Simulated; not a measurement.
In DFT-LDA with PAW potentials, Cu in the fcc (Cu type) structure (Fm-3m) relaxes to a = 3.518 Å. Cu has 12 nearest neighbours from 2.49 Å (cuboctahedral).

Electronic character: metallic (no gap).

Measured, for comparison: a (Å) 3.595 [static lattice; 0 K; as given in Gábor I. Csonka, John P. Perdew, Adrienn Ruzsinszky et al., Physical Review B (2009), arXiv:0903.4037] against 3.518. The calculation is for a static lattice.

The cell was relaxed with LDA under the symmetry of its start. No spin polarisation was allowed.

Potentials: the later of the program's two PAW sets.
